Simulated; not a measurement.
Problem. BN (wurtzite, space group No. 186) is relaxed with HSE06 in a plane-wave PAW code. What lattice parameters of the conventional cell result?

Solution. a = 2.535 Å, c = 4.191 Å.

Problem. Is it a metal or does it have a gap at this level?

Solution. A gap of 6.52 eV, indirect.

Measured, for comparison: a (Å) 2.550 [temperature not stated; as given in K. Doll, J. C. Schön, M. Jansen, Physical Review B (2008), arXiv:0810.5476] against 2.535; c (Å) 4.200 [temperature not stated; as given in K. Doll, J. C. Schön, M. Jansen, Physical Review B (2008), arXiv:0810.5476] against 4.191. The calculation is for a static lattice.

Space group P6_3mc (wurtzite). Symmetry was held in the HSE06 relaxation. The hybrid was solved on a coarse mesh, the path and, where they were found, the r²SCAN edge points; its band edges are the extreme levels among these.

Potentials: the later of the program's two PAW sets.
